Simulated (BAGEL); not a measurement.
**HF/6-31G(d) (density fitting with cc-pvqz-jkfit, spherical functions) run of C3H6O (oxetane)**

Aim: the vertical ionisation energy of C3H6O (oxetane) at HF/6-31G* (density fitting with cc-pvqz-jkfit, spherical functions), from 2 runs. 

Program for the calculation: BAGEL 1.2.2.

1 further run of the same task is left out (set aside as unsound or not needed).

**The experiment to reproduce.**

NIST CCCBDB quotes, for the gas: dipole moment 1.94 D.

How close the calculation comes is told below.

**1. The structure to begin with**

C3H6O: 10 atoms, total charge 0, spin state singlet. As SMILES, `C1COC1`. Geometry: relaxed at PBE0-D4/def2-TZVP.

Bond lengths: C1–C2 1.532 Å, C2–O3 1.434 Å, C1–C4 1.532 Å, O3–C4 1.434 Å, C1–H5 1.089 Å, C1–H6 1.089 Å, C2–H7 1.095 Å, C2–H8 1.095 Å, C4–H9 1.095 Å, C4–H10 1.095 Å. Some angles: C1–C2–O3 91.9°, C2–C1–C4 84.4°, C2–O3–C4 91.7°, C1–C4–O3 91.9°, C1–C2–H7 115.7°, C1–C2–H8 115.8°, O3–C2–H7 111.7°, O3–C2–H8 111.8°, C2–C1–H5 115.3°, C2–C1–H6 115.5°.

**2. A single-point energy at HF/6-31G(d) (density fitting with cc-pvqz-jkfit, spherical functions)**

hf.json reads:

```json
{ "bagel" : [

{
  "title" : "molecule",
  "basis" : "6-31gs.json",
  "df_basis" : "cc-pvqz-jkfit",
  "angstrom" : true,
  "geometry" : [
    { "atom" : "C", "xyz" : [      -0.599130,       0.517750,      -0.075190 ] },
    { "atom" : "C", "xyz" : [      -0.419380,      -0.997090,       0.061270 ] },
    { "atom" : "O", "xyz" : [       1.008280,      -0.871970,       0.109830 ] },
    { "atom" : "C", "xyz" : [       0.930030,       0.555770,       0.001820 ] },
    { "atom" : "H", "xyz" : [      -1.025190,       0.851830,      -1.020120 ] },
    { "atom" : "H", "xyz" : [      -1.121860,       1.003500,       0.747450 ] },
    { "atom" : "H", "xyz" : [      -0.819130,      -1.441330,       0.978800 ] },
    { "atom" : "H", "xyz" : [      -0.745780,      -1.595590,      -0.795340 ] },
    { "atom" : "H", "xyz" : [       1.348230,       1.052830,       0.883310 ] },
    { "atom" : "H", "xyz" : [       1.443940,       0.924300,      -0.891830 ] }
  ]
},

{
  "title" : "hf"
},

{
  "title" : "print",
  "file" : "orbitals.molden",
  "orbitals" : true
}

]}
```

The basis set 6-31G* is read from a file made from the Basis Set Exchange's data (not shown).

Run with:

```sh
$ BAGEL_NUM_THREADS=1 BAGEL hf.json > hf.out
```

Output:

```text
* using 1 threads per process

  ===============================================================
  ===============================================================

  *** Geometry ***

  { "atom" : "C", "xyz" : [     -1.132192,      0.978406,     -0.142089 ] },
  { "atom" : "C", "xyz" : [     -0.792513,     -1.884227,      0.115784 ] },
  { "atom" : "O", "xyz" : [      1.905373,     -1.647784,      0.207549 ] },
  { "atom" : "C", "xyz" : [      1.757502,      1.050253,      0.003439 ] },
  { "atom" : "H", "xyz" : [     -1.937328,      1.609725,     -1.927747 ] },
  { "atom" : "H", "xyz" : [     -2.120008,      1.896340,      1.412476 ] },
  { "atom" : "H", "xyz" : [     -1.547931,     -2.723719,      1.849664 ] },
  { "atom" : "H", "xyz" : [     -1.409320,     -3.015228,     -1.502975 ] },
  { "atom" : "H", "xyz" : [      2.547785,      1.989560,      1.669214 ] },
  { "atom" : "H", "xyz" : [      2.728651,      1.746674,     -1.685314 ] },

  Number of auxiliary basis functions:      730

  Since a DF basis is specified, we compute 2- and 3-index integrals:
    o Being stored without compression. Storage requirement is 0.027 GB

  Number of basis functions:       68
  Number of electrons      :       32

    * METHOD: MOLECULE                             0.58

  *** RHF ***

  === Nuclear Repulsion ===
   128.7744320633

      * DIIS with orbital gradients will be used.

  === RHF iteration (6-31gs.json) ===
      0       -191.76644364          0.01968681           0.07
      1       -191.86782563          0.01101813           0.07
      2       -191.90561061          0.00223701           0.07
      3       -191.90745554          0.00046125           0.07
      4       -191.90752125          0.00009124           0.07
      5       -191.90752642          0.00002320           0.07
      6       -191.90752690          0.00000555           0.08
      7       -191.90752692          0.00000174           0.08
      8       -191.90752693          0.00000030           0.08
      9       -191.90752693          0.00000006           0.07
     10       -191.90752693          0.00000002           0.07
     11       -191.90752693          0.00000000           0.08
    * SCF iteration converged.

    * Permanent dipole moment:
           (    0.676063,    -0.584701,     0.073017) a.u.

    * METHOD: HF                                   1.05

    * METHOD: PRINT                                0.01

  ===============================================================
```

Wall time 1.8 s (1 thread of Arm Neoverse V1, shared host).

**3. The doublet cation at the same level**

job.json reads:

```json
{ "bagel" : [

{
  "title" : "molecule",
  "basis" : "6-31gs.json",
  "df_basis" : "cc-pvqz-jkfit",
  "angstrom" : true,
  "geometry" : [
    { "atom" : "C", "xyz" : [      -0.599130,       0.517750,      -0.075190 ] },
    { "atom" : "C", "xyz" : [      -0.419380,      -0.997090,       0.061270 ] },
    { "atom" : "O", "xyz" : [       1.008280,      -0.871970,       0.109830 ] },
    { "atom" : "C", "xyz" : [       0.930030,       0.555770,       0.001820 ] },
    { "atom" : "H", "xyz" : [      -1.025190,       0.851830,      -1.020120 ] },
    { "atom" : "H", "xyz" : [      -1.121860,       1.003500,       0.747450 ] },
    { "atom" : "H", "xyz" : [      -0.819130,      -1.441330,       0.978800 ] },
    { "atom" : "H", "xyz" : [      -0.745780,      -1.595590,      -0.795340 ] },
    { "atom" : "H", "xyz" : [       1.348230,       1.052830,       0.883310 ] },
    { "atom" : "H", "xyz" : [       1.443940,       0.924300,      -0.891830 ] }
  ]
},

{
  "title" : "uhf",
  "charge" : 1,
  "nopen" : 1
},

{
  "title" : "print",
  "file" : "orbitals.molden",
  "orbitals" : true
}

]}
```

The basis set 6-31G* is read from a file made from the Basis Set Exchange's data (not shown).

Run with:

```sh
$ BAGEL_NUM_THREADS=1 BAGEL job.json > job.out
```

Output:

```text
* using 1 threads per process

  ===============================================================
  ===============================================================

  *** Geometry ***

  { "atom" : "C", "xyz" : [     -1.132192,      0.978406,     -0.142089 ] },
  { "atom" : "C", "xyz" : [     -0.792513,     -1.884227,      0.115784 ] },
  { "atom" : "O", "xyz" : [      1.905373,     -1.647784,      0.207549 ] },
  { "atom" : "C", "xyz" : [      1.757502,      1.050253,      0.003439 ] },
  { "atom" : "H", "xyz" : [     -1.937328,      1.609725,     -1.927747 ] },
  { "atom" : "H", "xyz" : [     -2.120008,      1.896340,      1.412476 ] },
  { "atom" : "H", "xyz" : [     -1.547931,     -2.723719,      1.849664 ] },
  { "atom" : "H", "xyz" : [     -1.409320,     -3.015228,     -1.502975 ] },
  { "atom" : "H", "xyz" : [      2.547785,      1.989560,      1.669214 ] },
  { "atom" : "H", "xyz" : [      2.728651,      1.746674,     -1.685314 ] },

  Number of auxiliary basis functions:      730

  Since a DF basis is specified, we compute 2- and 3-index integrals:
    o Being stored without compression. Storage requirement is 0.027 GB

  Number of basis functions:       68
  Number of electrons      :       32

    * METHOD: MOLECULE                             0.57

  *** Open-shell HF ***

  === Nuclear Repulsion ===
   128.7744320633

      * DIIS with orbital gradients will be used.

  === UHF iteration (6-31gs.json) ===
      0       -191.40153540          0.03442230           0.14
      1       -191.50208620          0.02607214           0.14
      2       -191.53940689          0.01742736           0.14
      3       -191.57533815          0.00537329           0.14
      4       -191.58983349          0.00281296           0.14
      5       -191.59528897          0.00096578           0.14
      6       -191.59569612          0.00023453           0.14
      7       -191.59572478          0.00010292           0.14
      8       -191.59573245          0.00008867           0.14
      9       -191.59573540          0.00000946           0.14
     10       -191.59573615          0.00000407           0.14
     11       -191.59573648          0.00000291           0.15
     12       -191.59573664          0.00000178           0.15
     13       -191.59573665          0.00000131           0.15
     14       -191.59573665          0.00000107           0.15
     15       -191.59573665          0.00000067           0.14
     16       -191.59573665          0.00000025           0.14
     17       -191.59573665          0.00000012           0.14
     18       -191.59573665          0.00000008           0.14
     19       -191.59573665          0.00000006           0.14
     20       -191.59573665          0.00000004           0.15
     21       -191.59573665          0.00000002           0.15
     22       -191.59573665          0.00000002           0.14
     23       -191.59573665          0.00000002           0.14
     24       -191.59573665          0.00000001           0.14
     25       -191.59573665          0.00000001           0.14
    * SCF iteration converged.

    * S^2 (UHF) is 0.7636

    * Permanent dipole moment:
           (    0.157410,    -0.136470,     0.008141) a.u.

    * METHOD: UHF                                  3.87

    * METHOD: PRINT                                0.01

  ===============================================================
```

Wall time 4.8 s (1 thread of Arm Neoverse V1, shared host).

**4. Results**

Level: HF/6-31G* (density fitting with cc-pvqz-jkfit, spherical functions).

| quantity | value |
| --- | --- |
| singlet C3H6O: total energy | -191.90753 Eh |
| singlet C3H6O: dipole moment | 2.28 D |
| singlet C3H6O: HOMO energy | -11.02 eV |
| singlet C3H6O: LUMO energy | 6.37 eV |
| singlet C3H6O: HOMO–LUMO gap | 17.40 eV |
| doublet cation: total energy | -191.59574 Eh |
| doublet cation: ⟨S²⟩ | 0.764 |
| vertical ionisation energy (to the doublet cation) | 8.484 eV |

The vertical ionisation energy comes to 8.48 eV (819 kJ/mol). −ε(HOMO) before ionisation, 11.02 eV, is 2.54 eV above this ionisation energy. At HF/6-31G*: The measured dipole moment is 1.94 D (NIST CCCBDB); the computed value is 0.34 D (17 %) too high.
